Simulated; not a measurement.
Task: KTaO3 (cubic perovskite, Pm-3m) is relaxed with PBEsol (plane waves, PAW). What lattice parameters of the conventional cell result?

Result: a = 3.984 Å.

Task: Is it a metal or does it have a gap at this level?

Result: A gap of 2.15 eV, indirect.

Measured, for comparison: gap (eV) 3.64 [indirect; temperature not stated; as given in Burak Himmetoglu, Anderson Janotti, Journal of Physics Condensed Matter (2016), arXiv:1601.06205] against 2.15. The calculation is for a static lattice.

Symmetry was held in the PBEsol relaxation. No spin polarisation was allowed. Spin–orbit coupling is left out.

Potentials: the earlier of the program's two PAW sets. The files were generated under PBE; for other functionals the program regenerates the frozen cores, and for LDA and PBEsol the local potential too.
